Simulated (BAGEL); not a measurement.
# CHCl2F (dichlorofluoromethane): HF/6-31G(d) (density fitting with qzvpp-jkfit, spherical functions)

Aim: the vertical singlet–triplet gap of CHCl2F (dichlorofluoromethane) at HF/6-31G* (density fitting with qzvpp-jkfit, spherical functions), from 2 runs. 

The results are computed with BAGEL 1.2.2.

4 further runs of the same task are left out: 4 set aside as unsound or not needed.

**What was measured.**

From NIST CCCBDB, for the gas: dipole moment 1.29 D.

How close the calculation comes is told below.

### 1 The structure to begin with

CHCl2F has 5 atoms, charge 0, and is taken as a singlet. As SMILES, `FC(Cl)Cl`. The shape is that of a PBE0-D4/def2-TZVP optimisation.

Bond lengths: F1–C2 1.340 Å, C2–Cl3 1.759 Å, C2–Cl4 1.759 Å, C2–H5 1.088 Å. Angles: F1–C2–Cl3 109.4°, F1–C2–Cl4 109.4°, Cl3–C2–Cl4 111.6°, F1–C2–H5 109.7°, Cl3–C2–H5 108.4°, Cl4–C2–H5 108.4°.

### 2 A single-point energy at HF/6-31G(d) (density fitting with qzvpp-jkfit, spherical functions)

input.json

```json
{ "bagel" : [

{
  "title" : "molecule",
  "basis" : "6-31gs.json",
  "df_basis" : "qzvpp-jkfit",
  "angstrom" : "true",
  "geometry" : [
    { "atom" : "F", "xyz" : [      -0.590600,       0.132500,       1.230400 ] },
    { "atom" : "C", "xyz" : [       0.006400,       0.099400,       0.030700 ] },
    { "atom" : "Cl", "xyz" : [       1.459900,      -0.886800,       0.126900 ] },
    { "atom" : "Cl", "xyz" : [      -1.120400,      -0.525200,      -1.167100 ] },
    { "atom" : "H", "xyz" : [       0.294600,       1.106400,      -0.262500 ] }
  ]
},

{ "title" : "hf" },

{ "title" : "print", "file" : "orbitals.molden", "orbitals" : "true" }

]}
```

The basis set 6-31G* is read from a file made from the Basis Set Exchange's data (not shown).

The run is started by

```console
BAGEL_NUM_THREADS=1 BAGEL input.json > input.out
```

Output:

```text
* using 1 threads per process

  ===============================================================
  ===============================================================

  *** Geometry ***

  { "atom" : "F", "xyz" : [     -1.116072,      0.250389,      2.325119 ] },
  { "atom" : "C", "xyz" : [      0.012094,      0.187839,      0.058015 ] },
  { "atom" : "Cl", "xyz" : [      2.758811,     -1.675809,      0.239806 ] },
  { "atom" : "Cl", "xyz" : [     -2.117249,     -0.992484,     -2.205499 ] },
  { "atom" : "H", "xyz" : [      0.556713,      2.090793,     -0.496053 ] },

  Number of auxiliary basis functions:      426

  Since a DF basis is specified, we compute 2- and 3-index integrals:
    o Being stored without compression. Storage requirement is 0.015 GB

  Number of basis functions:       66
  Number of electrons      :       50

    * METHOD: MOLECULE                             0.14

  *** RHF ***

  === Nuclear Repulsion ===
   211.9542605243

      * DIIS with orbital gradients will be used.

  === RHF iteration (6-31gs.json) ===
      0      -1056.68280758          0.02004163           0.05
      1      -1056.76954699          0.01383060           0.04
      2      -1056.82227189          0.00142875           0.04
      3      -1056.82385300          0.00027436           0.04
      4      -1056.82392615          0.00009135           0.04
      5      -1056.82393610          0.00002161           0.04
      6      -1056.82393655          0.00000621           0.04
      7      -1056.82393659          0.00000265           0.04
      8      -1056.82393660          0.00000085           0.04
      9      -1056.82393660          0.00000033           0.04
     10      -1056.82393660          0.00000011           0.04
     11      -1056.82393660          0.00000003           0.04
     12      -1056.82393660          0.00000001           0.04
    * SCF iteration converged.

    * Permanent dipole moment:
           (   -0.190542,    -0.526089,     0.232943) a.u.

    * METHOD: HF                                   0.68

    * METHOD: PRINT                                0.01

  ===============================================================
```

It took 0.99 s on 1 thread of Arm Neoverse V2, shared host.

### 3 The triplet at the same level

input.json

```json
{ "bagel": [

{
  "title": "molecule",
  "basis": "6-31gs.json",
  "df_basis": "qzvpp-jkfit",
  "angstrom": true,
  "geometry": [
    { "atom": "F", "xyz": [      -0.590600,       0.132500,       1.230400 ] },
    { "atom": "C", "xyz": [       0.006400,       0.099400,       0.030700 ] },
    { "atom": "Cl", "xyz": [       1.459900,      -0.886800,       0.126900 ] },
    { "atom": "Cl", "xyz": [      -1.120400,      -0.525200,      -1.167100 ] },
    { "atom": "H", "xyz": [       0.294600,       1.106400,      -0.262500 ] }
  ]
},

{ "title": "uhf", "nopen": 2 },

{ "title": "print", "file": "orbitals.molden", "orbitals": true }

]}
```

The basis set 6-31G* is read from a file made from the Basis Set Exchange's data (not shown).

The run is started by

```console
BAGEL_NUM_THREADS=1 BAGEL input.json > input.out
```

Output:

```text
* using 1 threads per process

  ===============================================================
  ===============================================================

  *** Geometry ***

  { "atom" : "F", "xyz" : [     -1.116072,      0.250389,      2.325119 ] },
  { "atom" : "C", "xyz" : [      0.012094,      0.187839,      0.058015 ] },
  { "atom" : "Cl", "xyz" : [      2.758811,     -1.675809,      0.239806 ] },
  { "atom" : "Cl", "xyz" : [     -2.117249,     -0.992484,     -2.205499 ] },
  { "atom" : "H", "xyz" : [      0.556713,      2.090793,     -0.496053 ] },

  Number of auxiliary basis functions:      426

  Since a DF basis is specified, we compute 2- and 3-index integrals:
    o Being stored without compression. Storage requirement is 0.015 GB

  Number of basis functions:       66
  Number of electrons      :       50

    * METHOD: MOLECULE                             0.14

  *** Open-shell HF ***

  === Nuclear Repulsion ===
   211.9542605243

      * DIIS with orbital gradients will be used.

  === UHF iteration (6-31gs.json) ===
      0      -1056.38467303          0.03508709           0.09
      1      -1056.46927053          0.02457478           0.09
      2      -1056.50105530          0.01601640           0.09
      3      -1056.52225310          0.00154937           0.09
      4      -1056.52489545          0.00081228           0.09
      5      -1056.52573413          0.00041844           0.09
      6      -1056.52597669          0.00015827           0.09
      7      -1056.52600618          0.00010210           0.09
      8      -1056.52602352          0.00005736           0.09
      9      -1056.52602921          0.00002359           0.09
     10      -1056.52602996          0.00001386           0.09
     11      -1056.52603030          0.00001473           0.09
     12      -1056.52603038          0.00001555           0.09
     13      -1056.52603032          0.00001508           0.09
     14      -1056.52603033          0.00001503           0.09
     15      -1056.52603023          0.00001356           0.09
     16      -1056.52603026          0.00001335           0.09
     17      -1056.52603029          0.00001351           0.09
     18      -1056.52603034          0.00001407           0.09
     19      -1056.52603031          0.00001354           0.09
     20      -1056.52603034          0.00001354           0.09
     21      -1056.52603021          0.00001193           0.09
     22      -1056.52603003          0.00000797           0.09
     23      -1056.52603002          0.00000429           0.09
     24      -1056.52603002          0.00000196           0.09
     25      -1056.52603003          0.00000140           0.08
     26      -1056.52603004          0.00000099           0.09
     27      -1056.52603004          0.00000073           0.09
     28      -1056.52603005          0.00000059           0.09
     29      -1056.52603005          0.00000052           0.09
     30      -1056.52603005          0.00000056           0.09
     31      -1056.52603005          0.00000050           0.08
     32      -1056.52603005          0.00000032           0.07
     33      -1056.52603005          0.00000020           0.07
     34      -1056.52603005          0.00000017           0.07
     35      -1056.52603005          0.00000014           0.07
     36      -1056.52603005          0.00000014           0.08
     37      -1056.52603005          0.00000013           0.07
     38      -1056.52603005          0.00000011           0.07
     39      -1056.52603005          0.00000007           0.07
     40      -1056.52603005          0.00000006           0.07
     41      -1056.52603005          0.00000005           0.07
     42      -1056.52603005          0.00000004           0.07
     43      -1056.52603005          0.00000004           0.07
     44      -1056.52603005          0.00000004           0.07
     45      -1056.52603005          0.00000004           0.07
     46      -1056.52603005          0.00000004           0.07
     47      -1056.52603005          0.00000004           0.07
     48      -1056.52603005          0.00000003           0.07
     49      -1056.52603005          0.00000004           0.07
     50      -1056.52603005          0.00000003           0.07
     51      -1056.52603005          0.00000002           0.07
     52      -1056.52603005          0.00000001           0.07
     53      -1056.52603005          0.00000001           0.07
     54      -1056.52603005          0.00000001           0.07
    * SCF iteration converged.

    * S^2 (UHF) is 2.0393

    * Permanent dipole moment:
           (   -0.175652,    -0.500292,     0.210257) a.u.

    * METHOD: UHF                                  4.57

    * METHOD: PRINT                                0.01

  ===============================================================
```

Wall time 5.1 s (1 thread of Arm Neoverse V2, shared host).

### 4 Summary of results

Level: HF/6-31G* (density fitting with qzvpp-jkfit, spherical functions).

| quantity | value |
| --- | --- |
| singlet: total energy | -1056.82394 Eh |
| singlet: dipole moment | 1.54 D |
| singlet: HOMO energy | -12.56 eV |
| singlet: LUMO energy | 3.93 eV |
| singlet: HOMO–LUMO gap | 16.50 eV |
| triplet: total energy | -1056.52603 Eh |
| triplet: dipole moment | 1.45 D |
| triplet: ⟨S²⟩ | 2.039 |
| vertical energy of the triplet above the singlet | 8.106 eV |

In words: At this shape the triplet lies 8.11 eV (782 kJ/mol) above the singlet. At HF/6-31G*: Experiment gives 1.29 D for the dipole moment (NIST CCCBDB), so the computed value is 0.25 D (19 %) too high.
